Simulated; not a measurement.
# V, first-principles data

V:
```
CELL_PARAMETERS angstrom
     -1.49194     1.49194     1.49194
      1.49194    -1.49194     1.49194
      1.49194     1.49194    -1.49194
ATOMIC_POSITIONS crystal
  V  0.00000 0.00000 0.00000
```

Space group Im-3m (No. 229), bcc (W type); conventional cell a = b = c = 2.9839 Å, α = β = γ = 90.00°.

Method: r²SCAN in a plane-wave PAW code. The cell and atoms are relaxed at this level. Other levels are named where they apply.

Cell and energy:

```
Item                  Value
---------------  ----------
Volume per atom    13.28 Å³
Density          6.37 g/cm³
```

Electronic structure:

```
Property                                                                   Result
------------------------------------  -------------------------------------------
Electronic character                                            metallic (no gap)
Density of states at the Fermi level  1.7 states/eV per atom (mean over ±0.08 eV)
```

Magnetism:

```
Item                                              Result
--------------  ----------------------------------------
Magnetic order  non-magnetic (starting moments vanished)
```

Measured values beside these (the calculation is for a static lattice, so differences also hold thermal and zero-point effects unless the basis says static lattice):

| quantity | measured | r²SCAN | basis and source |
|---|---|---|---|
| a (Å) | 3.021 | 2.984 | static lattice; 0 K; static lattice: zero-point anharmonic expansion removed; as given in Daniel Mejia-Rodriguez, S. B. Trickey, Physical review. B. (2018), arXiv:1807.09216 |

The r²SCAN relaxation kept the symmetry of its start. The workflow began spin-polarised and lost its moments.

Potentials: the earlier of the program's two PAW sets. The files were generated under PBE; for other functionals the program regenerates the frozen cores, and for LDA and PBEsol the local potential too.
